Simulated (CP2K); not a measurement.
# BLYP-D3(BJ)/DZVP-MOLOPT-SR-GTH (core potential) run of ClF (chlorine monofluoride), part 2 of 2

CP2K 2026.2.

**3. The triplet**

molecule.xyz

```xyz
2

F      0.000000     0.000000     0.031290
Cl     0.000000     0.000000     1.650960
```

job.inp

```
&GLOBAL
  PROJECT_NAME job
  RUN_TYPE ENERGY
  PRINT_LEVEL MEDIUM
&END GLOBAL

&FORCE_EVAL
  METHOD QS
  &DFT
    BASIS_SET_FILE_NAME BASIS_MOLOPT
    POTENTIAL_FILE_NAME GTH_POTENTIALS
    CHARGE 0
    MULTIPLICITY 3
    UKS T
    &QS
      METHOD GPW
      EPS_DEFAULT 1.0E-10
    &END QS
    &MGRID
      CUTOFF 400
      REL_CUTOFF 50
      NGRIDS 4
    &END MGRID
    &POISSON
      PERIODIC NONE
      POISSON_SOLVER MULTIPOLE
    &END POISSON
    &SCF
      SCF_GUESS ATOMIC
      EPS_SCF 1.0E-06
      MAX_SCF 30
      &OT ON
        MINIMIZER DIIS
        PRECONDITIONER FULL_SINGLE_INVERSE
      &END OT
      &OUTER_SCF
        EPS_SCF 1.0E-06
        MAX_SCF 8
      &END OUTER_SCF
    &END SCF
    &XC
      &XC_FUNCTIONAL BLYP
      &END XC_FUNCTIONAL
      &VDW_POTENTIAL
        POTENTIAL_TYPE PAIR_POTENTIAL
        &PAIR_POTENTIAL
          TYPE DFTD3(BJ)
          PARAMETER_FILE_NAME dftd3.dat
          REFERENCE_FUNCTIONAL BLYP
          R_CUTOFF 15
        &END PAIR_POTENTIAL
      &END VDW_POTENTIAL
    &END XC
    &PRINT
      &MOMENTS
        PERIODIC F
        REFERENCE COM
        MAX_MOMENT 1
      &END MOMENTS
      &MO_CUBES
        NLUMO 3
        NHOMO -1
        WRITE_CUBE F
      &END MO_CUBES
      &HIRSHFELD OFF
      &END HIRSHFELD
    &END PRINT
  &END DFT
  &SUBSYS
    &CELL
      ABC [angstrom] 7 7 8.6
      PERIODIC NONE
    &END CELL
    &TOPOLOGY
      COORD_FILE_NAME molecule.xyz
      COORD_FILE_FORMAT XYZ
      &CENTER_COORDINATES
      &END CENTER_COORDINATES
    &END TOPOLOGY
    &KIND F
      BASIS_SET DZVP-MOLOPT-SR-GTH-q7
      POTENTIAL GTH-BLYP-q7
    &END KIND
    &KIND Cl
      BASIS_SET DZVP-MOLOPT-SR-GTH-q7
      POTENTIAL GTH-BLYP-q7
    &END KIND
  &END SUBSYS
&END FORCE_EVAL
```

On the command line:

```console
$ OMP_NUM_THREADS=1 cp2k.psmp -i job.inp -o job.out
```

The log of the run:

```text
CP2K| version string:                                       CP2K version 2026.2
 CP2K| Input file name                                                   job.inp

 GLOBAL| Basis set file name                                        BASIS_MOLOPT
 GLOBAL| Potential file name                                      GTH_POTENTIALS
 GLOBAL| Coordinate file name                                       molecule.xyz
 GLOBAL| Method name                                                        CP2K
 GLOBAL| Project name                                                        job
 GLOBAL| Run type                                                         ENERGY
 GLOBAL| FFT library                                                       FFTW3
 GLOBAL| Diagonalization library                                       ScaLAPACK
 GLOBAL| Global print level                                               MEDIUM
 GLOBAL| Total number of message passing processes                             1
 GLOBAL| Number of threads for this process                                    1
 GLOBAL| CPU model name                                                  UNKNOWN

 CELL| Volume [angstrom^3]:                                           421.400000
 CELL| Vector a [angstrom]:       7.000     0.000     0.000   |a| =     7.000000
 CELL| Vector b [angstrom]:       0.000     7.000     0.000   |b| =     7.000000
 CELL| Vector c [angstrom]:       0.000     0.000     8.600   |c| =     8.600000
 CELL| Angle (b,c), alpha [degree]:                                    90.000000
 CELL| Angle (a,c), beta  [degree]:                                    90.000000
 CELL| Angle (a,b), gamma [degree]:                                    90.000000
 CELL| Numerically orthorhombic:                                             YES
 CELL| Periodicity                                                          NONE

 GENERATE|  Preliminary Number of Bonds generated:                             0
 GENERATE|  Achieved consistency in connectivity generation.

 PW_GRID| Information for grid number                                          1
 PW_GRID| Cutoff [a.u.]                                                     43.0
 PW_GRID| spherical cutoff:                                                   NO
 PW_GRID|   Bounds   1              0      49                Points:          50
 PW_GRID|   Bounds   2              0      49                Points:          50
 PW_GRID|   Bounds   3              0      49                Points:          50
 PW_GRID| Volume element (a.u.^3)  0.2275E-01     Volume (a.u.^3)      2843.7482
 PW_GRID| Grid span                                                    HALFSPACE

 DFT| Spin unrestricted (spin-polarized) Kohn-Sham calculation               UKS
 DFT| Multiplicity                                                             3
 DFT| Number of spin states                                                    2
 DFT| Charge                                                                   0
 DFT| Self-interaction correction (SIC)                                       NO
 DFT| Cutoffs: density                                              1.000000E-10
 DFT|          gradient                                             1.000000E-10
 DFT|          tau                                                  1.000000E-10
 DFT|          cutoff_smoothing_range                               0.000000E+00
 DFT| XC density smoothing                                                  NONE
 DFT| XC derivatives                                                          PW

 FUNCTIONAL| BECKE88:
 FUNCTIONAL| LYP:

 vdW POTENTIAL|                                                   Pair Potential
 vdW POTENTIAL|          DFT-D3 (Version 3.1)
 vdW POTENTIAL|          Potential Form: S. Grimme et al, JCP 132: 154104 (2010)
 vdW POTENTIAL|          BJ Damping: S. Grimme et al, JCC 32: 1456 (2011)
 vdW POTENTIAL|          Cutoff Radius [Bohr]:                             28.35
 vdW POTENTIAL|          s6 Scaling Factor:                               1.0000
 vdW POTENTIAL|          a1 Damping Factor:                               0.4298
 vdW POTENTIAL|          s8 Scaling Factor:                               2.6996
 vdW POTENTIAL|          a2 Damping Factor:                               4.2359
 vdW POTENTIAL|          Cutoff for CN calculation:                   0.1000E-05

 QS| Method:                                                                 GPW
 QS| Density plane wave grid type                        NON-SPHERICAL FULLSPACE
 QS| Number of grid levels:                                                    4
 QS| Density cutoff [a.u.]:                                                200.0
 QS| Multi grid cutoff [a.u.]: 1) grid level                               200.0
 QS|                           2) grid level                                66.7
 QS|                           3) grid level                                22.2
 QS|                           4) grid level                                 7.4
 QS| Grid level progression factor:                                          3.0
 QS| Relative density cutoff [a.u.]:                                        25.0
 QS| Interaction thresholds: eps_pgf_orb:                                1.0E-05
 QS|                         eps_filter_matrix:                          0.0E+00
 QS|                         eps_core_charge:                            1.0E-12
 QS|                         eps_rho_gspace:                             1.0E-10
 QS|                         eps_rho_rspace:                             1.0E-10
 QS|                         eps_gvg_rspace:                             1.0E-05
[... 148 lines left out ...]
  Decoupling Energy:                                               0.0005156807
[... 5 lines left out ...]
  Decoupling Energy:                                               0.0000540894
[... 5 lines left out ...]
  Decoupling Energy:                                               0.0000515835
[... 5 lines left out ...]
  Decoupling Energy:                                               0.0000527070
[... 5 lines left out ...]
  Decoupling Energy:                                               0.0000460187
[... 5 lines left out ...]
  Decoupling Energy:                                               0.0000829837
[... 5 lines left out ...]
  Decoupling Energy:                                               0.0000806666
[... 5 lines left out ...]
  Decoupling Energy:                                               0.0000829932
[... 5 lines left out ...]
  Decoupling Energy:                                               0.0000813854
[... 5 lines left out ...]
  Decoupling Energy:                                               0.0000817367
[... 15 lines left out ...]
  Core Hamiltonian energy:                                     26.09521985582565
[... 2 lines left out ...]
  Dispersion energy:                                           -0.00089084712066
[... 17 lines left out ...]
  Step     Update method      Time    Convergence         Total energy    Change
[... 5 lines left out ...]
  Decoupling Energy:                                               0.0000819904
[... 5 lines left out ...]
  Decoupling Energy:                                               0.0000819898
[... 5 lines left out ...]
  Decoupling Energy:                                               0.0000819884
[... 5 lines left out ...]
  Decoupling Energy:                                               0.0000819879
[... 5 lines left out ...]
  Decoupling Energy:                                               0.0000819879
[... 5 lines left out ...]
  Decoupling Energy:                                               0.0000819878
[... 5 lines left out ...]
  Decoupling Energy:                                               0.0000819789
[... 5 lines left out ...]
  Decoupling Energy:                                               0.0000819815
[... 5 lines left out ...]
  Decoupling Energy:                                               0.0000819105
[... 5 lines left out ...]
  Decoupling Energy:                                               0.0000819723
[... 13 lines left out ...]
  Exchange-correlation energy:                                 -7.51104128246118
[... 4 lines left out ...]
  outer SCF iter =    2 RMS gradient =   0.30E-04 energy =        -38.9960592188
[... 17 lines left out ...]
  Decoupling Energy:                                               0.0000819731
[... 5 lines left out ...]
  Decoupling Energy:                                               0.0000819670
[... 5 lines left out ...]
  Decoupling Energy:                                               0.0000819682
[... 5 lines left out ...]
  Decoupling Energy:                                               0.0000819631
[... 5 lines left out ...]
  Decoupling Energy:                                               0.0000819476
[... 5 lines left out ...]
  Decoupling Energy:                                               0.0000820062
[... 5 lines left out ...]
  Decoupling Energy:                                               0.0000819916
[... 5 lines left out ...]
  Decoupling Energy:                                               0.0000819569
[... 5 lines left out ...]
  Decoupling Energy:                                               0.0000819633
[... 5 lines left out ...]
  Decoupling Energy:                                               0.0000819569
[... 14 lines left out ...]
  Hartree energy:                                              40.77446120157039
[... 3 lines left out ...]
  Total energy:                                               -38.99607963776846
[... 17 lines left out ...]
  Decoupling Energy:                                               0.0000819574
[... 5 lines left out ...]
  Decoupling Energy:                                               0.0000819590
[... 5 lines left out ...]
  Decoupling Energy:                                               0.0000819589
     7 OT DIIS     0.80E-01    0.7     0.00000107       -38.9960796681 -7.64E-11
  Decoupling Energy:                                               0.0000819590
     8 OT DIIS     0.80E-01    0.7     0.00000107       -38.9960796684 -2.06E-10
  Decoupling Energy:                                               0.0000819590
     9 OT DIIS     0.80E-01    0.7     0.00000106       -38.9960796685 -1.76E-10
  Decoupling Energy:                                               0.0000819589
    10 OT DIIS     0.80E-01    0.7     0.00000106       -38.9960796690 -4.87E-10
  Decoupling Energy:                                               0.0000819589
    11 OT DIIS     0.80E-01    0.7     0.00000105       -38.9960796699 -8.52E-10
  Decoupling Energy:                                               0.0000819588
    12 OT DIIS     0.80E-01    0.7     0.00000101       -38.9960796730 -3.14E-09
  Decoupling Energy:                                               0.0000819588
    13 OT DIIS     0.80E-01    0.7     0.00000096       -38.9960796774 -4.36E-09

  *** SCF run converged in    13 steps ***

  Electronic density on regular grids:        -13.9999999482        0.0000000518
  Core density on regular grids:               13.9999999993       -0.0000000007
  Total charge density on r-space grids:        0.0000000511
  Total charge density g-space grids:           0.0000000511

  Overlap energy of the core charge distribution:               0.00000000057889
  Self energy of the core charge distribution:                -98.35385266132099
  Core Hamiltonian energy:                                     26.09525484615254
  Hartree energy:                                              40.77445621510088
  Exchange-correlation energy:                                 -7.51104723076203
  Dispersion energy:                                           -0.00089084712066

  Total energy:                                               -38.99607967737138

  outer SCF iter =    4 RMS gradient =   0.96E-06 energy =        -38.9960796774
  outer SCF loop converged in   4 iterations or  103 steps

  Integrated spin density:                                          1.9999999892
  Integrated absolute spin density:                                 2.0185519252
  Ideal and single determinant S**2 :                    2.000000       2.003650

 !-----------------------------------------------------------------------------!
                     Mulliken Population Analysis

 #  Atom  Element  Kind  Atomic population (alpha,beta) Net charge  Spin moment
       1     F        1         3.783960     3.309951    -0.093911     0.474010
       2     Cl       2         4.216040     2.690049     0.093911     1.525990
 # Total charge and spin        8.000000     6.000000     0.000000     2.000000

 !-----------------------------------------------------------------------------!

 ELECTRIC/MAGNETIC MOMENTS
  Reference Point [Bohr]              6.61404147      6.61404147      8.58828174
  Charges
    Electronic=    -14.00000000    Core=    14.00000000    Total=     0.00000000
  Dipoles are based on the traditional operator.
  Dipole moment [Debye]
    X= -0.6243901E-06 Y= -0.1605217E-05 Z=  0.7070337E+00  Total=      0.7070337

  Eigenvalues of the occupied subspace spin            1
 ---------------------------------------------
      -1.14506219     -0.78558806     -0.49785441     -0.45170044
      -0.42115557     -0.32395775     -0.28419819     -0.16725034
 Fermi Energy [eV] :   -4.551113

  Eigenvalues of the occupied subspace spin            2
 ---------------------------------------------
      -1.10075576     -0.73065012     -0.44534046     -0.40269901
      -0.39648926     -0.26313445
 Fermi Energy [eV] :   -7.160253

  Using OT eigensolver for additional unoccupied orbitals spin            1
  Lowest Eigenvalues of the unoccupied subspace spin            1
 -----------------------------------------------------
 OT| Eigensolver reached convergence in 205 iterations
       0.33048140      0.35461767      0.35815687

  Using OT eigensolver for additional unoccupied orbitals spin            2
  Lowest Eigenvalues of the unoccupied subspace spin            2
 -----------------------------------------------------
 OT| Eigensolver reached convergence in 93 iterations
      -0.25408067     -0.09725549      0.38891641

 HOMO - LUMO gap [eV] :   13.543970
 HOMO - LUMO gap [eV] :    0.246366

 ENERGY| Total FORCE_EVAL ( QS ) energy [hartree]            -38.996079677371377

 MEMORY| Estimated peak process memory [MiB]                                 576

 -------------------------------------------------------------------------------
 ----                             MULTIGRID INFO                            ----
 -------------------------------------------------------------------------------
 count for grid        1:           4574          cutoff [a.u.]          200.00
 count for grid        2:           2478          cutoff [a.u.]           66.67
 count for grid        3:           1249          cutoff [a.u.]           22.22
 count for grid        4:             40          cutoff [a.u.]            7.41
 total gridlevel count  :           8341

 -------------------------------------------------------------------------------
 -                                                                             -
 -                                T I M I N G                                  -
 -                                                                             -
 -------------------------------------------------------------------------------
 SUBROUTINE                       CALLS  ASD         SELF TIME        TOTAL TIME
                                MAXIMUM       AVERAGE  MAXIMUM  AVERAGE  MAXIMUM
 CP2K                                 1  1.0    0.087    0.087   71.678   71.678
 qs_energies                          1  2.0    0.000    0.000   71.377   71.377
 scf_env_do_scf                       1  3.0    0.000    0.000   70.265   70.265
 scf_env_do_scf_inner_loop          103  4.0    0.007    0.007   67.900   67.900
 qs_ks_update_qs_env                107  5.0    0.001    0.001   58.486   58.486
 rebuild_ks_matrix                  103  6.0    0.000    0.000   58.481   58.481
 qs_ks_build_kohn_sham_matrix       103  7.0    0.011    0.011   58.481   58.481
 qs_vxc_create                      103  8.0    0.002    0.002   47.592   47.592
 xc_vxc_pw_create                   103  9.0    0.875    0.875   47.590   47.590
 fft_wrap_pw1pw2                   3410 10.4    0.046    0.046   46.045   46.045
 fft_wrap_pw1pw2_200               2168 11.9    0.293    0.293   44.547   44.547
 fft3d_s                           3411 12.4   28.850   28.850   28.865   28.865
 xc_pw_derive                      1236 11.0    0.009    0.009   28.443   28.443
 xc_rho_set_and_dset_create         103 10.0    2.881    2.881   25.217   25.217
 xc_pw_divergence                   206 10.0    0.005    0.005   20.900   20.900
 -------------------------------------------------------------------------------

 -------------------------------------------------------------------------------
```

Wall time 72 s (1 thread of Arm Neoverse V2, shared host); peak memory 0.56 GiB.

**4. Outcome**

This closing draws on all 2 parts.

Level: BLYP-D3(BJ)/DZVP-MOLOPT-SR-GTH (core potential).

```
                                        quantity         value
                           singlet: total energy  -39.10321 Eh
                          singlet: dipole moment        0.93 D
                            singlet: HOMO energy      -7.52 eV
                            singlet: LUMO energy      -4.05 eV
                          singlet: HOMO–LUMO gap       3.47 eV
                      singlet: dispersion energy  -2.34 kJ/mol
                           triplet: total energy  -38.99608 Eh
                          triplet: dipole moment        0.71 D
     triplet: HOMO energy (highest over α and β)      -4.55 eV
                      triplet: dispersion energy  -2.34 kJ/mol
                                   triplet: ⟨S²⟩         2.004
vertical energy of the triplet above the singlet      2.915 eV
```

What this shows: At this shape the triplet lies 2.92 eV (67 kcal/mol) above the singlet. At BLYP-D3(BJ)/DZVP-MOLOPT-SR-GTH: Experiment gives 0.88 D for the dipole moment (NIST CCCBDB), so the computed value is 0.05 D (6 %) too high.
